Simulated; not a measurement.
# BNH₃ (quartet): B3LYP, BHLYP, wB97X-V over a scan of the distance B1–H4 along a hydrogen transfer, cc-pVDZ, part 2 of 3

Gaussian basis; cc-pVDZ, all electrons in the functionals.

## (12) BHLYP, 1.194 Å

The input, in.yaml:

```yaml
crystal:
  periodic: [false, false, false]
  atoms:
    - {symbol: B, position_ang: [-1.424742, 0.000000, 0.000000]}
    - {symbol: H, position_ang: [-2.021475, 1.033571, 0.000000]}
    - {symbol: H, position_ang: [-2.021475, -1.033571, 0.000000]}
    - {symbol: H, position_ang: [-0.231276, 0.000000, 0.000000]}
    - {symbol: N, position_ang: [1.407258, 0.000000, 0.000000]}
basis:
  gaussian: {orbitals: cc-pVDZ}
magnetization: {spin_polarized: true, initial_magnetization: 3}
hamiltonian: {xc: {name: BHLYP}}
```

Started as:

```sh
> dft run in.yaml --threads 1 --pin off --events-out ev --progress --plain --max-ram 2393MiB
```

Standard output, shortened:

```text
Functional definition: BHLYP
  name "BHLYP"
  cite "Becke, J. Chem. Phys. 98, 1372 (1993) doi:10.1063/1.464304"
  cite "Becke, Phys. Rev. A 38, 3098 (1988) doi:10.1103/PhysRevA.38.3098"
  cite "Lee, Yang & Parr, Phys. Rev. B 37, 785 (1988) doi:10.1103/PhysRevB.37.785"
[...]
397 factors; integrals over basis functions are off by at most 1.5e-3 eV
[...]
mean field -2208.16955152 eV, -81.1487342671 hartree, gradient 8.7e-5 eV, S^2 3.755356; 0 other end points of the search recorded, 0 dependent functions left out
reference -2208.16967514 eV, -81.1487388101 hartree; 9, 6 occupied and 34, 37 virtual orbitals, 397 factors
Total energy: -2208.16967514 eV, -81.1487388101 hartree
```

It took 0.75 s on 1 thread of Arm Neoverse V1, shared host.

From the report: ⟨S²⟩ of the determinant 3.755 (pure quartet: 3.75).

## (13) BHLYP, 1.279 Å

The input, in.yaml:

```yaml
crystal:
  periodic: [false, false, false]
  atoms:
    - {symbol: B, position_ang: [-1.427838, 0.000000, 0.000000]}
    - {symbol: H, position_ang: [-2.024572, 1.033571, 0.000000]}
    - {symbol: H, position_ang: [-2.024572, -1.033571, 0.000000]}
    - {symbol: H, position_ang: [-0.148838, 0.000000, 0.000000]}
    - {symbol: N, position_ang: [1.404162, 0.000000, 0.000000]}
basis:
  gaussian: {orbitals: cc-pVDZ}
magnetization: {spin_polarized: true, initial_magnetization: 3}
hamiltonian: {xc: {name: BHLYP}}
```

Launched as before.

Standard output, shortened:

```text
Functional definition: BHLYP
  name "BHLYP"
  cite "Becke, J. Chem. Phys. 98, 1372 (1993) doi:10.1063/1.464304"
  cite "Becke, Phys. Rev. A 38, 3098 (1988) doi:10.1103/PhysRevA.38.3098"
  cite "Lee, Yang & Parr, Phys. Rev. B 37, 785 (1988) doi:10.1103/PhysRevB.37.785"
[...]
399 factors; integrals over basis functions are off by at most 1.2e-3 eV
[...]
mean field -2208.03244952 eV, -81.1436958616 hartree, gradient 2.7e-5 eV, S^2 3.757638; 0 other end points of the search recorded, 0 dependent functions left out
reference -2208.03257292 eV, -81.1437003967 hartree; 9, 6 occupied and 34, 37 virtual orbitals, 399 factors
Total energy: -2208.03257292 eV, -81.1437003967 hartree
```

It took 0.81 s on 1 thread of Arm Neoverse V1, shared host.

From the report: ⟨S²⟩ of the determinant 3.758 (pure quartet: 3.75).

From 1.194 Å: +0.137 eV.

## (14) BHLYP, 1.364 Å

The input, in.yaml:

```yaml
crystal:
  periodic: [false, false, false]
  atoms:
    - {symbol: B, position_ang: [-1.430915, 0.000000, 0.000000]}
    - {symbol: H, position_ang: [-2.027649, 1.033571, 0.000000]}
    - {symbol: H, position_ang: [-2.027649, -1.033571, 0.000000]}
    - {symbol: H, position_ang: [-0.066915, 0.000000, 0.000000]}
    - {symbol: N, position_ang: [1.401085, 0.000000, 0.000000]}
basis:
  gaussian: {orbitals: cc-pVDZ}
magnetization: {spin_polarized: true, initial_magnetization: 3}
hamiltonian: {xc: {name: BHLYP}}
```

Same command.

Standard output, shortened:

```text
Functional definition: BHLYP
  name "BHLYP"
  cite "Becke, J. Chem. Phys. 98, 1372 (1993) doi:10.1063/1.464304"
  cite "Becke, Phys. Rev. A 38, 3098 (1988) doi:10.1103/PhysRevA.38.3098"
  cite "Lee, Yang & Parr, Phys. Rev. B 37, 785 (1988) doi:10.1103/PhysRevB.37.785"
[...]
399 factors; integrals over basis functions are off by at most 1.2e-3 eV
[...]
mean field -2207.81012394 eV, -81.1355255475 hartree, gradient 2.2e-5 eV, S^2 3.761608; 0 other end points of the search recorded, 0 dependent functions left out
reference -2207.81024719 eV, -81.1355300766 hartree; 9, 6 occupied and 34, 37 virtual orbitals, 399 factors
Total energy: -2207.81024719 eV, -81.1355300766 hartree
```

Wall time 0.81 s (1 thread of Arm Neoverse V1, shared host).

From the report: ⟨S²⟩ of the determinant 3.762 (pure quartet: 3.75).

From 1.194 Å: +0.359 eV.

## (15) BHLYP, 1.450 Å

The input, in.yaml:

```yaml
crystal:
  periodic: [false, false, false]
  atoms:
    - {symbol: B, position_ang: [-1.434029, 0.000000, 0.000000]}
    - {symbol: H, position_ang: [-2.030762, 1.033571, 0.000000]}
    - {symbol: H, position_ang: [-2.030762, -1.033571, 0.000000]}
    - {symbol: H, position_ang: [0.015971, 0.000000, 0.000000]}
    - {symbol: N, position_ang: [1.397971, 0.000000, 0.000000]}
basis:
  gaussian: {orbitals: cc-pVDZ}
magnetization: {spin_polarized: true, initial_magnetization: 3}
hamiltonian: {xc: {name: BHLYP}}
```

Same command.

Standard output, shortened:

```text
Functional definition: BHLYP
  name "BHLYP"
  cite "Becke, J. Chem. Phys. 98, 1372 (1993) doi:10.1063/1.464304"
  cite "Becke, Phys. Rev. A 38, 3098 (1988) doi:10.1103/PhysRevA.38.3098"
  cite "Lee, Yang & Parr, Phys. Rev. B 37, 785 (1988) doi:10.1103/PhysRevB.37.785"
[...]
397 factors; integrals over basis functions are off by at most 1.2e-3 eV
[...]
mean field -2207.57755956 eV, -81.1269789642 hartree, gradient 7.0e-6 eV, S^2 3.767104; 0 other end points of the search recorded, 0 dependent functions left out
reference -2207.57768270 eV, -81.1269834892 hartree; 9, 6 occupied and 34, 37 virtual orbitals, 397 factors
Total energy: -2207.57768270 eV, -81.1269834892 hartree
```

It took 0.81 s on 1 thread of Arm Neoverse V1, shared host.

From the report: ⟨S²⟩ of the determinant 3.767 (pure quartet: 3.75).

From 1.194 Å: +0.592 eV.

## (16) BHLYP, 1.535 Å

The input, in.yaml:

```yaml
crystal:
  periodic: [false, false, false]
  atoms:
    - {symbol: B, position_ang: [-1.437106, 0.000000, 0.000000]}
    - {symbol: H, position_ang: [-2.033839, 1.033571, 0.000000]}
    - {symbol: H, position_ang: [-2.033839, -1.033571, 0.000000]}
    - {symbol: H, position_ang: [0.097894, 0.000000, 0.000000]}
    - {symbol: N, position_ang: [1.394894, 0.000000, 0.000000]}
basis:
  gaussian: {orbitals: cc-pVDZ}
magnetization: {spin_polarized: true, initial_magnetization: 3}
hamiltonian: {xc: {name: BHLYP}}
```

Launched as before.

Standard output, shortened:

```text
Functional definition: BHLYP
  name "BHLYP"
  cite "Becke, J. Chem. Phys. 98, 1372 (1993) doi:10.1063/1.464304"
  cite "Becke, Phys. Rev. A 38, 3098 (1988) doi:10.1103/PhysRevA.38.3098"
  cite "Lee, Yang & Parr, Phys. Rev. B 37, 785 (1988) doi:10.1103/PhysRevB.37.785"
[...]
397 factors; integrals over basis functions are off by at most 1.2e-3 eV
[...]
mean field -2207.40860179 eV, -81.1207698803 hartree, gradient 4.0e-5 eV, S^2 3.771232; 0 other end points of the search recorded, 0 dependent functions left out
reference -2207.40872483 eV, -81.1207744021 hartree; 9, 6 occupied and 34, 37 virtual orbitals, 397 factors
Total energy: -2207.40872483 eV, -81.1207744021 hartree
```

Wall time 0.81 s (1 thread of Arm Neoverse V1, shared host).

From the report: ⟨S²⟩ of the determinant 3.771 (pure quartet: 3.75).

From 1.194 Å: +0.761 eV.

## (17) BHLYP, 1.621 Å

The input, in.yaml:

```yaml
crystal:
  periodic: [false, false, false]
  atoms:
    - {symbol: B, position_ang: [-1.440220, 0.000000, 0.000000]}
    - {symbol: H, position_ang: [-2.036953, 1.033571, 0.000000]}
    - {symbol: H, position_ang: [-2.036953, -1.033571, 0.000000]}
    - {symbol: H, position_ang: [0.180780, 0.000000, 0.000000]}
    - {symbol: N, position_ang: [1.391780, 0.000000, 0.000000]}
basis:
  gaussian: {orbitals: cc-pVDZ}
magnetization: {spin_polarized: true, initial_magnetization: 3}
hamiltonian: {xc: {name: BHLYP}}
```

The command is unchanged.

Standard output, shortened:

```text
Functional definition: BHLYP
  name "BHLYP"
  cite "Becke, J. Chem. Phys. 98, 1372 (1993) doi:10.1063/1.464304"
  cite "Becke, Phys. Rev. A 38, 3098 (1988) doi:10.1103/PhysRevA.38.3098"
  cite "Lee, Yang & Parr, Phys. Rev. B 37, 785 (1988) doi:10.1103/PhysRevB.37.785"
[...]
399 factors; integrals over basis functions are off by at most 1.3e-3 eV
[...]
mean field -2207.33561605 eV, -81.1180877042 hartree, gradient 4.1e-5 eV, S^2 3.770476; 0 other end points of the search recorded, 0 dependent functions left out
reference -2207.33573898 eV, -81.1180922218 hartree; 9, 6 occupied and 34, 37 virtual orbitals, 399 factors
Total energy: -2207.33573898 eV, -81.1180922218 hartree
```

Run time: 0.84 s. Hardware: 1 thread of Arm Neoverse V1, shared host.

From the report: ⟨S²⟩ of the determinant 3.770 (pure quartet: 3.75).

From 1.194 Å: +0.834 eV.

## (18) BHLYP, 1.706 Å

The input, in.yaml:

```yaml
crystal:
  periodic: [false, false, false]
  atoms:
    - {symbol: B, position_ang: [-1.443297, 0.000000, 0.000000]}
    - {symbol: H, position_ang: [-2.040030, 1.033571, 0.000000]}
    - {symbol: H, position_ang: [-2.040030, -1.033571, 0.000000]}
    - {symbol: H, position_ang: [0.262703, 0.000000, 0.000000]}
    - {symbol: N, position_ang: [1.388703, 0.000000, 0.000000]}
basis:
  gaussian: {orbitals: cc-pVDZ}
magnetization: {spin_polarized: true, initial_magnetization: 3}
hamiltonian: {xc: {name: BHLYP}}
```

Launched as before.

Standard output, shortened:

```text
Functional definition: BHLYP
  name "BHLYP"
  cite "Becke, J. Chem. Phys. 98, 1372 (1993) doi:10.1063/1.464304"
  cite "Becke, Phys. Rev. A 38, 3098 (1988) doi:10.1103/PhysRevA.38.3098"
  cite "Lee, Yang & Parr, Phys. Rev. B 37, 785 (1988) doi:10.1103/PhysRevB.37.785"
[...]
399 factors; integrals over basis functions are off by at most 1.3e-3 eV
[...]
mean field -2207.33148862 eV, -81.1179360238 hartree, gradient 4.9e-5 eV, S^2 3.765945; 1 other end points of the search recorded, 0 dependent functions left out
reference -2207.33161145 eV, -81.1179405378 hartree; 9, 6 occupied and 34, 37 virtual orbitals, 399 factors
Total energy: -2207.33161145 eV, -81.1179405378 hartree
```

It took 0.87 s on 1 thread of Arm Neoverse V1, shared host.

From the report: ⟨S²⟩ of the determinant 3.766 (pure quartet: 3.75).

From 1.194 Å: +0.838 eV.

## (19) BHLYP, 1.792 Å

The input, in.yaml:

```yaml
crystal:
  periodic: [false, false, false]
  atoms:
    - {symbol: B, position_ang: [-1.446410, 0.000000, 0.000000]}
    - {symbol: H, position_ang: [-2.043144, 1.033571, 0.000000]}
    - {symbol: H, position_ang: [-2.043144, -1.033571, 0.000000]}
    - {symbol: H, position_ang: [0.345590, 0.000000, 0.000000]}
    - {symbol: N, position_ang: [1.385590, 0.000000, 0.000000]}
basis:
  gaussian: {orbitals: cc-pVDZ}
magnetization: {spin_polarized: true, initial_magnetization: 3}
hamiltonian: {xc: {name: BHLYP}}
```

Same command.

Standard output, shortened:

```text
Functional definition: BHLYP
  name "BHLYP"
  cite "Becke, J. Chem. Phys. 98, 1372 (1993) doi:10.1063/1.464304"
  cite "Becke, Phys. Rev. A 38, 3098 (1988) doi:10.1103/PhysRevA.38.3098"
  cite "Lee, Yang & Parr, Phys. Rev. B 37, 785 (1988) doi:10.1103/PhysRevB.37.785"
[...]
398 factors; integrals over basis functions are off by at most 1.4e-3 eV
[...]
mean field -2207.29193177 eV, -81.1164823362 hartree, gradient 4.4e-5 eV, S^2 3.761485; 1 other end points of the search recorded, 0 dependent functions left out
reference -2207.29205464 eV, -81.1164868519 hartree; 9, 6 occupied and 34, 37 virtual orbitals, 398 factors
Total energy: -2207.29205464 eV, -81.1164868519 hartree
```

Wall time 0.87 s (1 thread of Arm Neoverse V1, shared host).

From the report: ⟨S²⟩ of the determinant 3.761 (pure quartet: 3.75).

From 1.194 Å: +0.878 eV.

## (20) wB97X-V, 1.110 Å

The input, in.yaml:

```yaml
crystal:
  periodic: [false, false, false]
  atoms:
    - {symbol: B, position_ang: [-1.421720, 0.000000, 0.000000]}
    - {symbol: H, position_ang: [-2.018453, 1.033571, 0.000000]}
    - {symbol: H, position_ang: [-2.018453, -1.033571, 0.000000]}
    - {symbol: H, position_ang: [-0.311720, 0.000000, 0.000000]}
    - {symbol: N, position_ang: [1.410280, 0.000000, 0.000000]}
basis:
  gaussian: {orbitals: cc-pVDZ}
magnetization: {spin_polarized: true, initial_magnetization: 3}
hamiltonian: {xc: {name: wB97X-V}}
```

Launched as before.

Standard output, shortened:

```text
Functional definition: wB97X-V
  name "wB97X-V"
  cite "Mardirossian & Head-Gordon, Phys. Chem. Chem. Phys. 16, 9904 (2014) doi:10.1039/C3CP54374A"
  cite "Becke, J. Chem. Phys. 107, 8554 (1997) doi:10.1063/1.475007"
  cite "Vydrov & Van Voorhis, J. Chem. Phys. 133, 244103 (2010) doi:10.1063/1.3521275"
[...]
      + integral(e_c_pw_opposite_spin*poly(b97_u_opposite, cos0, cos1)) + vv10(b, c)
395 factors; integrals over basis functions are off by at most 1.7e-3 eV
136 factors; integrals over basis functions are off by at most 1.4e-5 eV
[...]
mean field -2208.16180272 eV, -81.1484495041 hartree, gradient 2.2e-5 eV, S^2 3.753568; 0 other end points of the search recorded, 0 dependent functions left out
reference -2208.16180188 eV, -81.1484494734 hartree; 9, 6 occupied and 34, 37 virtual orbitals, 395 factors
Total energy: -2208.16180188 eV, -81.1484494734 hartree
```

Wall time 3 s (1 thread of Arm Neoverse V1, shared host).

From the report: ⟨S²⟩ of the determinant 3.754 (pure quartet: 3.75).

## (21) wB97X-V, 1.194 Å

The input, in.yaml:

```yaml
crystal:
  periodic: [false, false, false]
  atoms:
    - {symbol: B, position_ang: [-1.424742, 0.000000, 0.000000]}
    - {symbol: H, position_ang: [-2.021475, 1.033571, 0.000000]}
    - {symbol: H, position_ang: [-2.021475, -1.033571, 0.000000]}
    - {symbol: H, position_ang: [-0.231276, 0.000000, 0.000000]}
    - {symbol: N, position_ang: [1.407258, 0.000000, 0.000000]}
basis:
  gaussian: {orbitals: cc-pVDZ}
magnetization: {spin_polarized: true, initial_magnetization: 3}
hamiltonian: {xc: {name: wB97X-V}}
```

Same command.

Standard output, shortened:

```text
Functional definition: wB97X-V
  name "wB97X-V"
  cite "Mardirossian & Head-Gordon, Phys. Chem. Chem. Phys. 16, 9904 (2014) doi:10.1039/C3CP54374A"
  cite "Becke, J. Chem. Phys. 107, 8554 (1997) doi:10.1063/1.475007"
  cite "Vydrov & Van Voorhis, J. Chem. Phys. 133, 244103 (2010) doi:10.1063/1.3521275"
[...]
      + integral(e_c_pw_opposite_spin*poly(b97_u_opposite, cos0, cos1)) + vv10(b, c)
397 factors; integrals over basis functions are off by at most 1.5e-3 eV
136 factors; integrals over basis functions are off by at most 1.4e-5 eV
[...]
mean field -2208.22970961 eV, -81.1509450362 hartree, gradient 3.7e-5 eV, S^2 3.754410; 0 other end points of the search recorded, 0 dependent functions left out
reference -2208.22970877 eV, -81.1509450054 hartree; 9, 6 occupied and 34, 37 virtual orbitals, 397 factors
Total energy: -2208.22970877 eV, -81.1509450054 hartree
```

It took 3 s on 1 thread of Arm Neoverse V1, shared host.

From the report: ⟨S²⟩ of the determinant 3.754 (pure quartet: 3.75).

## (22) wB97X-V, 1.279 Å

The input, in.yaml:

```yaml
crystal:
  periodic: [false, false, false]
  atoms:
    - {symbol: B, position_ang: [-1.427838, 0.000000, 0.000000]}
    - {symbol: H, position_ang: [-2.024572, 1.033571, 0.000000]}
    - {symbol: H, position_ang: [-2.024572, -1.033571, 0.000000]}
    - {symbol: H, position_ang: [-0.148838, 0.000000, 0.000000]}
    - {symbol: N, position_ang: [1.404162, 0.000000, 0.000000]}
basis:
  gaussian: {orbitals: cc-pVDZ}
magnetization: {spin_polarized: true, initial_magnetization: 3}
hamiltonian: {xc: {name: wB97X-V}}
```

Same command.

Standard output:

```text
Functional definition: wB97X-V
  name "wB97X-V"
  cite "Mardirossian & Head-Gordon, Phys. Chem. Chem. Phys. 16, 9904 (2014) doi:10.1039/C3CP54374A"
  cite "Becke, J. Chem. Phys. 107, 8554 (1997) doi:10.1063/1.475007"
  cite "Vydrov & Van Voorhis, J. Chem. Phys. 133, 244103 (2010) doi:10.1063/1.3521275"
  parameter omega = 0.3/bohr
  parameter cx = 0.167
  parameter cx1 = 0.603
  parameter cx2 = 1.194
  parameter css0 = 0.556
  parameter css1 = -0.257
  parameter cos0 = 1.219
  parameter cos1 = -1.850
  parameter b = 6.0
  parameter c = 0.01
  exchange = spin_sum(e_x_unif_sr(omega)*poly(b97_u_x, 1 - cx, cx1, cx2)) + cx*exact_x_sr(omega) + exact_x_lr(omega)
  correlation = spin_sum(e_c_pw_same_spin*poly(b97_u_same, css0, css1))
      + integral(e_c_pw_opposite_spin*poly(b97_u_opposite, cos0, cos1)) + vv10(b, c)
399 factors; integrals over basis functions are off by at most 1.2e-3 eV
136 factors; integrals over basis functions are off by at most 1.4e-5 eV
mean field evaluation 1: about -2207.7206 eV, gradient 6.0e0 eV
mean field evaluation 2: about -2208.0669 eV, gradient 2.0e0 eV
mean field evaluation 4: about -2208.1234 eV, gradient 2.4e-1 eV
mean field evaluation 8: about -2208.1269 eV, gradient 5.0e-3 eV
mean field evaluation 16: about -2208.1269 eV, gradient 1.6e-5 eV
mean field -2208.12692977 eV, -81.1471679470 hartree, gradient 1.6e-5 eV, S^2 3.756042; 0 other end points of the search recorded, 0 dependent functions left out
reference -2208.12692893 eV, -81.1471679161 hartree; 9, 6 occupied and 34, 37 virtual orbitals, 399 factors
Total energy: -2208.12692893 eV, -81.1471679161 hartree
```

Run time: 3 s. Hardware: 1 thread of Arm Neoverse V1, shared host.

From the report: ⟨S²⟩ of the determinant 3.756 (pure quartet: 3.75).

From 1.194 Å: +0.103 eV.

(Part 2 of 3 ends here.)
